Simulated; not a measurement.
# Al2H2 (singlet): PBE, r2SCAN, B97M-V, PBE0, B3LYP, wB97M-V, B2PLYP, RKS PBE0, RPA-PBE over displaced geometries, cc-pVTZ, part 2 of 3

Gaussian basis; cc-pVTZ, all electrons in the functionals, frozen cores in the correlation of double hybrids and RPA. The steps go on from the part before.

### 10 PBE0, charge 0, singlet

in.yaml reads:

```yaml
crystal:
  periodic: [false, false, false]
  atoms:
    - {symbol: Al, position_ang: [0.000000, 0.092491, 1.264725]}
    - {symbol: Al, position_ang: [0.000000, -0.019298, -1.366900]}
    - {symbol: H, position_ang: [0.000000, -0.688202, 2.680370]}
    - {symbol: H, position_ang: [0.000000, -1.271083, 0.054761]}
basis:
  gaussian: {orbitals: cc-pVTZ}
magnetization: {spin_polarized: true, initial_magnetization: 0}
hamiltonian: {xc: {name: PBE0}}
output: {forces: true, orbitals: {seedname: orbitals}}
```

Run with:

```sh
$ dft run in.yaml --threads 1 --pin off --events-out ev --progress --plain --max-ram 2393MiB
```

Log (excerpt; [...] marks lines left out):

```text
Functional definition: PBE0
  name "PBE0"
  cite "Adamo & Barone, J. Chem. Phys. 110, 6158 (1999) doi:10.1063/1.478522"
  cite "Perdew, Burke & Ernzerhof, Phys. Rev. Lett. 77, 3865 (1996) doi:10.1103/PhysRevLett.77.3865"
  parent pbe
[...]
690 factors; their error is unknown
[...]
mean field -13218.42115724 eV, -485.7680177609 hartree, gradient 5.8e-6 eV, S^2 0.000000; 3 other end points of the search recorded, 0 dependent functions left out
[...]
Total energy: -13218.42118497 eV, -485.7680187798 hartree
Atom 0 at     0.000000     0.092491     1.264725 Å, force    -0.000000     0.027968     0.001776 eV/Å
Atom 1 at     0.000000    -0.019298    -1.366900 Å, force     0.000000     0.016613    -0.032122 eV/Å
Atom 2 at     0.000000    -0.688202     2.680370 Å, force     0.000000    -0.012158     0.027599 eV/Å
Atom 3 at     0.000000    -1.271083     0.054761 Å, force    -0.000000    -0.032423     0.002748 eV/Å
Dipole moment:    -0.000000     0.026128     0.010328 e Å
```

Run time: 14 s. Hardware: 1 thread of Intel Xeon at 2.50GHz, shared host.

From the report: ⟨S²⟩ of the determinant 0.000 (pure singlet: 0.00).

### 11 PBE0, displaced geometry v1

in.yaml reads:

```yaml
crystal:
  periodic: [false, false, false]
  atoms:
    - {symbol: Al, position_ang: [0.000555, 0.099848, 1.271500]}
    - {symbol: Al, position_ang: [-0.000278, -0.028084, -1.371278]}
    - {symbol: H, position_ang: [0.047686, -0.637678, 2.633379]}
    - {symbol: H, position_ang: [-0.055091, -1.283373, 0.037572]}
basis:
  gaussian: {orbitals: cc-pVTZ}
magnetization: {spin_polarized: true, initial_magnetization: 0}
hamiltonian: {xc: {name: PBE0}}
output: {forces: true, orbitals: {seedname: orbitals}}
```

Launched as before.

Log (excerpt; [...] marks lines left out):

```text
Functional definition: PBE0
  name "PBE0"
  cite "Adamo & Barone, J. Chem. Phys. 110, 6158 (1999) doi:10.1063/1.478522"
  cite "Perdew, Burke & Ernzerhof, Phys. Rev. Lett. 77, 3865 (1996) doi:10.1103/PhysRevLett.77.3865"
  parent pbe
[...]
690 factors; their error is unknown
[...]
mean field -13218.38829574 eV, -485.7668101229 hartree, gradient 7.0e-6 eV, S^2 0.000000; 3 other end points of the search recorded, 0 dependent functions left out
[...]
Total energy: -13218.38832345 eV, -485.7668111414 hartree
Atom 0 at     0.000555     0.099848     1.271500 Å, force    -0.026587     0.374127    -0.920574 eV/Å
Atom 1 at    -0.000278    -0.028084    -1.371278 Å, force    -0.002392     0.023010     0.003673 eV/Å
Atom 2 at     0.047686    -0.637678     2.633379 Å, force     0.024061    -0.450710     0.817751 eV/Å
Atom 3 at    -0.055091    -1.283373     0.037572 Å, force     0.004917     0.053574     0.099150 eV/Å
Dipole moment:    -0.010654     0.016426     0.068481 e Å
```

Run time: 13 s. Hardware: 1 thread of Intel Xeon at 2.50GHz, shared host.

From the report: ⟨S²⟩ of the determinant 0.000 (pure singlet: 0.00).

From charge 0, singlet: +32.9 meV.

### 12 PBE0, displaced geometry v2

in.yaml reads:

```yaml
crystal:
  periodic: [false, false, false]
  atoms:
    - {symbol: Al, position_ang: [0.081150, 0.090316, 1.258686]}
    - {symbol: Al, position_ang: [-0.083724, -0.013099, -1.361345]}
    - {symbol: H, position_ang: [-0.007104, -0.714427, 2.677744]}
    - {symbol: H, position_ang: [0.076005, -1.352578, 0.070349]}
basis:
  gaussian: {orbitals: cc-pVTZ}
magnetization: {spin_polarized: true, initial_magnetization: 0}
hamiltonian: {xc: {name: PBE0}}
output: {forces: true, orbitals: {seedname: orbitals}}
```

Launched as before.

Log (excerpt; [...] marks lines left out):

```text
Functional definition: PBE0
  name "PBE0"
  cite "Adamo & Barone, J. Chem. Phys. 110, 6158 (1999) doi:10.1063/1.478522"
  cite "Perdew, Burke & Ernzerhof, Phys. Rev. Lett. 77, 3865 (1996) doi:10.1103/PhysRevLett.77.3865"
  parent pbe
[...]
690 factors; their error is unknown
[...]
mean field -13218.40262312 eV, -485.7673366447 hartree, gradient 4.3e-6 eV, S^2 0.000000; 3 other end points of the search recorded, 0 dependent functions left out
[...]
Total energy: -13218.40265085 eV, -485.7673376637 hartree
Atom 0 at     0.081150     0.090316     1.258686 Å, force    -0.017404    -0.361335     0.112242 eV/Å
Atom 1 at    -0.083724    -0.013099    -1.361345 Å, force     0.018601    -0.157799     0.048029 eV/Å
Atom 2 at    -0.007104    -0.714427     2.677744 Å, force     0.018740     0.139367    -0.104004 eV/Å
Atom 3 at     0.076005    -1.352578     0.070349 Å, force    -0.019937     0.379767    -0.056267 eV/Å
Dipole moment:     0.031540     0.080189    -0.014733 e Å
```

It took 14 s on 1 thread of Intel Xeon at 2.50GHz, shared host.

From the report: ⟨S²⟩ of the determinant 0.000 (pure singlet: 0.00).

From charge 0, singlet: +18.5 meV.

### 13 B3LYP, charge 0, singlet

in.yaml reads:

```yaml
crystal:
  periodic: [false, false, false]
  atoms:
    - {symbol: Al, position_ang: [0.000000, 0.092491, 1.264725]}
    - {symbol: Al, position_ang: [0.000000, -0.019298, -1.366900]}
    - {symbol: H, position_ang: [0.000000, -0.688202, 2.680370]}
    - {symbol: H, position_ang: [0.000000, -1.271083, 0.054761]}
basis:
  gaussian: {orbitals: cc-pVTZ}
magnetization: {spin_polarized: true, initial_magnetization: 0}
hamiltonian: {xc: {name: B3LYP}}
```

Launched as before.

Log (excerpt; [...] marks lines left out):

```text
Functional definition: B3LYP
  name "B3LYP"
  cite "Stephens, Devlin, Chabalowski & Frisch, J. Phys. Chem. 98, 11623 (1994) doi:10.1021/j100096a001"
  cite "Becke, Phys. Rev. A 38, 3098 (1988) doi:10.1103/PhysRevA.38.3098"
  cite "Lee, Yang & Parr, Phys. Rev. B 37, 785 (1988) doi:10.1103/PhysRevB.37.785"
  cite "Vosko, Wilk & Nusair, Can. J. Phys. 58, 1200 (1980) doi:10.1139/p80-159"
[...]
690 factors; their error is unknown
[...]
mean field -13226.02294633 eV, -486.0473783575 hartree, gradient 2.0e-5 eV, S^2 0.000000; 3 other end points of the search recorded, 0 dependent functions left out
reference -13226.02316637 eV, -486.0473864436 hartree; 14, 14 occupied and 82, 82 virtual orbitals, 690 factors
Total energy: -13226.02316637 eV, -486.0473864436 hartree
```

It took 7.5 s on 1 thread of Intel Xeon at 2.50GHz, shared host.

From the report: ⟨S²⟩ of the determinant 0.000 (pure singlet: 0.00).

### 14 B3LYP, displaced geometry v1

in.yaml reads:

```yaml
crystal:
  periodic: [false, false, false]
  atoms:
    - {symbol: Al, position_ang: [0.000555, 0.099848, 1.271500]}
    - {symbol: Al, position_ang: [-0.000278, -0.028084, -1.371278]}
    - {symbol: H, position_ang: [0.047686, -0.637678, 2.633379]}
    - {symbol: H, position_ang: [-0.055091, -1.283373, 0.037572]}
basis:
  gaussian: {orbitals: cc-pVTZ}
magnetization: {spin_polarized: true, initial_magnetization: 0}
hamiltonian: {xc: {name: B3LYP}}
```

Same command.

Log (excerpt; [...] marks lines left out):

```text
Functional definition: B3LYP
  name "B3LYP"
  cite "Stephens, Devlin, Chabalowski & Frisch, J. Phys. Chem. 98, 11623 (1994) doi:10.1021/j100096a001"
  cite "Becke, Phys. Rev. A 38, 3098 (1988) doi:10.1103/PhysRevA.38.3098"
  cite "Lee, Yang & Parr, Phys. Rev. B 37, 785 (1988) doi:10.1103/PhysRevB.37.785"
  cite "Vosko, Wilk & Nusair, Can. J. Phys. 58, 1200 (1980) doi:10.1139/p80-159"
[...]
690 factors; their error is unknown
[...]
mean field -13225.99395212 eV, -486.0463128397 hartree, gradient 1.8e-5 eV, S^2 0.000000; 3 other end points of the search recorded, 0 dependent functions left out
reference -13225.99417130 eV, -486.0463208943 hartree; 14, 14 occupied and 82, 82 virtual orbitals, 690 factors
Total energy: -13225.99417130 eV, -486.0463208943 hartree
```

It took 8.5 s on 1 thread of Intel Xeon at 2.50GHz, shared host.

From the report: ⟨S²⟩ of the determinant 0.000 (pure singlet: 0.00).

From charge 0, singlet: +29.0 meV.

### 15 B3LYP, displaced geometry v2

in.yaml reads:

```yaml
crystal:
  periodic: [false, false, false]
  atoms:
    - {symbol: Al, position_ang: [0.081150, 0.090316, 1.258686]}
    - {symbol: Al, position_ang: [-0.083724, -0.013099, -1.361345]}
    - {symbol: H, position_ang: [-0.007104, -0.714427, 2.677744]}
    - {symbol: H, position_ang: [0.076005, -1.352578, 0.070349]}
basis:
  gaussian: {orbitals: cc-pVTZ}
magnetization: {spin_polarized: true, initial_magnetization: 0}
hamiltonian: {xc: {name: B3LYP}}
```

The command is unchanged.

Log (excerpt; [...] marks lines left out):

```text
Functional definition: B3LYP
  name "B3LYP"
  cite "Stephens, Devlin, Chabalowski & Frisch, J. Phys. Chem. 98, 11623 (1994) doi:10.1021/j100096a001"
  cite "Becke, Phys. Rev. A 38, 3098 (1988) doi:10.1103/PhysRevA.38.3098"
  cite "Lee, Yang & Parr, Phys. Rev. B 37, 785 (1988) doi:10.1103/PhysRevB.37.785"
  cite "Vosko, Wilk & Nusair, Can. J. Phys. 58, 1200 (1980) doi:10.1139/p80-159"
[...]
690 factors; their error is unknown
[...]
mean field -13225.99900912 eV, -486.0464986812 hartree, gradient 4.1e-6 eV, S^2 0.000000; 2 other end points of the search recorded, 0 dependent functions left out
reference -13225.99922957 eV, -486.0465067825 hartree; 14, 14 occupied and 82, 82 virtual orbitals, 690 factors
Total energy: -13225.99922957 eV, -486.0465067825 hartree
```

Run time: 7 s. Hardware: 1 thread of Intel Xeon at 2.50GHz, shared host.

From the report: ⟨S²⟩ of the determinant 0.000 (pure singlet: 0.00).

From charge 0, singlet: +23.9 meV.

### 16 wB97M-V, charge 0, singlet

in.yaml reads:

```yaml
crystal:
  periodic: [false, false, false]
  atoms:
    - {symbol: Al, position_ang: [0.000000, 0.092491, 1.264725]}
    - {symbol: Al, position_ang: [0.000000, -0.019298, -1.366900]}
    - {symbol: H, position_ang: [0.000000, -0.688202, 2.680370]}
    - {symbol: H, position_ang: [0.000000, -1.271083, 0.054761]}
basis:
  gaussian: {orbitals: cc-pVTZ}
magnetization: {spin_polarized: true, initial_magnetization: 0}
hamiltonian: {xc: {name: wB97M-V}}
output: {forces: true, orbitals: {seedname: orbitals}}
```

The command is unchanged.

Log (excerpt; [...] marks lines left out):

```text
Functional definition: wB97M-V
  name "wB97M-V"
  cite "Mardirossian & Head-Gordon, J. Chem. Phys. 144, 214110 (2016) doi:10.1063/1.4952647"
  cite "Becke, J. Chem. Phys. 107, 8554 (1997) doi:10.1063/1.475007"
  cite "Vydrov & Van Voorhis, J. Chem. Phys. 133, 244103 (2010) doi:10.1063/1.3521275"
  # Of w^i u^j: cxij and so on, Table III.
[...]
  gx(w, u) = 1 - cx + cx01*u + cx10*w
[...]
Total energy: -13223.71934940 eV, -485.9627227315 hartree
Atom 0 at     0.000000     0.092491     1.264725 Å, force    -0.000000     0.004296     0.191256 eV/Å
Atom 1 at     0.000000    -0.019298    -1.366900 Å, force    -0.000000    -0.023435    -0.097576 eV/Å
Atom 2 at     0.000000    -0.688202     2.680370 Å, force     0.000000     0.020731    -0.078439 eV/Å
Atom 3 at     0.000000    -1.271083     0.054761 Å, force     0.000000    -0.001591    -0.015242 eV/Å
Dipole moment:    -0.000000     0.063100    -0.095888 e Å
```

Wall time 23 s (1 thread of Intel Xeon at 2.50GHz, shared host); peak memory 0.28 GiB.

From the report: ⟨S²⟩ of the determinant 0.000 (pure singlet: 0.00).

### 17 wB97M-V, displaced geometry v1

in.yaml reads:

```yaml
crystal:
  periodic: [false, false, false]
  atoms:
    - {symbol: Al, position_ang: [0.000555, 0.099848, 1.271500]}
    - {symbol: Al, position_ang: [-0.000278, -0.028084, -1.371278]}
    - {symbol: H, position_ang: [0.047686, -0.637678, 2.633379]}
    - {symbol: H, position_ang: [-0.055091, -1.283373, 0.037572]}
basis:
  gaussian: {orbitals: cc-pVTZ}
magnetization: {spin_polarized: true, initial_magnetization: 0}
hamiltonian: {xc: {name: wB97M-V}}
output: {forces: true, orbitals: {seedname: orbitals}}
```

Launched as before.

Log (excerpt; [...] marks lines left out):

```text
Functional definition: wB97M-V
  name "wB97M-V"
  cite "Mardirossian & Head-Gordon, J. Chem. Phys. 144, 214110 (2016) doi:10.1063/1.4952647"
  cite "Becke, J. Chem. Phys. 107, 8554 (1997) doi:10.1063/1.475007"
  cite "Vydrov & Van Voorhis, J. Chem. Phys. 133, 244103 (2010) doi:10.1063/1.3521275"
  # Of w^i u^j: cxij and so on, Table III.
[...]
  gx(w, u) = 1 - cx + cx01*u + cx10*w
[...]
Total energy: -13223.69478710 eV, -485.9618200838 hartree
Atom 0 at     0.000555     0.099848     1.271500 Å, force    -0.017467     0.354417    -0.721067 eV/Å
Atom 1 at    -0.000278    -0.028084    -1.371278 Å, force    -0.007766    -0.017707    -0.060865 eV/Å
Atom 2 at     0.047686    -0.637678     2.633379 Å, force     0.015274    -0.416294     0.705366 eV/Å
Atom 3 at    -0.055091    -1.283373     0.037572 Å, force     0.009959     0.079583     0.076566 eV/Å
Dipole moment:    -0.009737     0.051890    -0.033409 e Å
```

Run time: 22 s. Hardware: 1 thread of Intel Xeon at 2.50GHz, shared host; peak memory 0.29 GiB.

From the report: ⟨S²⟩ of the determinant 0.000 (pure singlet: 0.00).

From charge 0, singlet: +24.6 meV.

### 18 wB97M-V, displaced geometry v2

in.yaml reads:

```yaml
crystal:
  periodic: [false, false, false]
  atoms:
    - {symbol: Al, position_ang: [0.081150, 0.090316, 1.258686]}
    - {symbol: Al, position_ang: [-0.083724, -0.013099, -1.361345]}
    - {symbol: H, position_ang: [-0.007104, -0.714427, 2.677744]}
    - {symbol: H, position_ang: [0.076005, -1.352578, 0.070349]}
basis:
  gaussian: {orbitals: cc-pVTZ}
magnetization: {spin_polarized: true, initial_magnetization: 0}
hamiltonian: {xc: {name: wB97M-V}}
output: {forces: true, orbitals: {seedname: orbitals}}
```

Same command.

Log (excerpt; [...] marks lines left out):

```text
Functional definition: wB97M-V
  name "wB97M-V"
  cite "Mardirossian & Head-Gordon, J. Chem. Phys. 144, 214110 (2016) doi:10.1063/1.4952647"
  cite "Becke, J. Chem. Phys. 107, 8554 (1997) doi:10.1063/1.475007"
  cite "Vydrov & Van Voorhis, J. Chem. Phys. 133, 244103 (2010) doi:10.1063/1.3521275"
  # Of w^i u^j: cxij and so on, Table III.
[...]
  gx(w, u) = 1 - cx + cx01*u + cx10*w
[...]
Total energy: -13223.69448208 eV, -485.9618088742 hartree
Atom 0 at     0.081150     0.090316     1.258686 Å, force    -0.028341    -0.390847     0.309641 eV/Å
Atom 1 at    -0.083724    -0.013099    -1.361345 Å, force     0.024364    -0.193979    -0.030566 eV/Å
Atom 2 at    -0.007104    -0.714427     2.677744 Å, force     0.035292     0.177267    -0.204288 eV/Å
Atom 3 at     0.076005    -1.352578     0.070349 Å, force    -0.031315     0.407558    -0.074787 eV/Å
Dipole moment:     0.025114     0.122785    -0.120530 e Å
```

Run time: 22 s. Hardware: 1 thread of Intel Xeon at 2.50GHz, shared host; peak memory 0.29 GiB.

From the report: ⟨S²⟩ of the determinant 0.000 (pure singlet: 0.00).

From charge 0, singlet: +24.9 meV.

### 19 B2PLYP, charge 0, singlet

in.yaml reads:

```yaml
crystal:
  periodic: [false, false, false]
  atoms:
    - {symbol: Al, position_ang: [0.000000, 0.092491, 1.264725]}
    - {symbol: Al, position_ang: [0.000000, -0.019298, -1.366900]}
    - {symbol: H, position_ang: [0.000000, -0.688202, 2.680370]}
    - {symbol: H, position_ang: [0.000000, -1.271083, 0.054761]}
basis:
  gaussian: {orbitals: cc-pVTZ}
magnetization: {spin_polarized: true, initial_magnetization: 0}
hamiltonian: {xc: {name: B2PLYP}}
correlation: {electrons: outside_noble_gas}
```

Same command.

Log (excerpt; [...] marks lines left out):

```text
Functional definition: B2PLYP
  name "B2PLYP"
  cite "Grimme, J. Chem. Phys. 124, 034108 (2006) doi:10.1063/1.2148954"
  cite "Becke, Phys. Rev. A 38, 3098 (1988) doi:10.1103/PhysRevA.38.3098"
  cite "Lee, Yang & Parr, Phys. Rev. B 37, 785 (1988) doi:10.1103/PhysRevB.37.785"
[...]
590 factors; integrals over basis functions are off by at most 1.4e-3 eV
[...]
mean field -13216.92681152 eV, -485.7131015685 hartree, gradient 4.5e-6 eV, S^2 0.000000; 6 other end points of the search recorded, 0 dependent functions left out
10 core orbitals not correlated: weight in the atoms' cores, before any rotation towards them, 1.000 or more for the frozen orbitals, at most 0.000 for the correlated occupied ones
reference -13216.92695023 eV, -485.7131066659 hartree; 4, 4 occupied and 82, 82 virtual orbitals, 590 factors
second order -4.95141903 eV of doubles, -0.00000000 eV of singles
Total energy: -13218.26383336 eV, -485.7622362150 hartree
```

Run time: 22 s. Hardware: 1 thread of Intel Xeon at 2.50GHz, shared host.

From the report: ⟨S²⟩ of the determinant 0.000 (pure singlet: 0.00).

[end of part 2 of 3]
